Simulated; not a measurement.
According to DFT-LDA with PAW potentials, Cu in the fcc (Cu type) structure (Fm-3m) relaxes to a = 3.518 Å. Cu has 12 nearest neighbours from 2.49 Å (cuboctahedral).

Electronic character: metallic (no gap).

An equation-of-state fit gives a bulk modulus of 1880 kbar. The relaxed-ion elastic constants in GPa are C11 = 232, C12 = 166, C44 = 98.9. The elastic constants imply a Debye temperature near 388 K.

Measured, for comparison: a (Å) 3.595 [static lattice; 0 K; as given in Gábor I. Csonka, John P. Perdew, Adrienn Ruzsinszky et al., Physical Review B (2009), arXiv:0903.4037] against 3.518; B₀ (GPa) 144 [static lattice; 0 K; as given in Daniel Mejia-Rodriguez, S. B. Trickey, Physical review. B. (2018), arXiv:1807.09216] against 188; C11 (GPa) 176 [0 K or low temperature; 0 K; as given in Cristiano Malica, Andrea Dal Corso, Journal of Physics Condensed Matter (2021), arXiv:2109.00459] against 232. The calculation is for a static lattice.

The LDA relaxation kept the symmetry of its start. No spin polarisation was allowed. As this level gives no gap, shear constants depend on the k-mesh and smearing (Fermi–Dirac, 0.1 eV here).

Potentials: the earlier of the program's two PAW sets. The files were generated under PBE; for other functionals the program regenerates the frozen cores, and for LDA and PBEsol the local potential too.
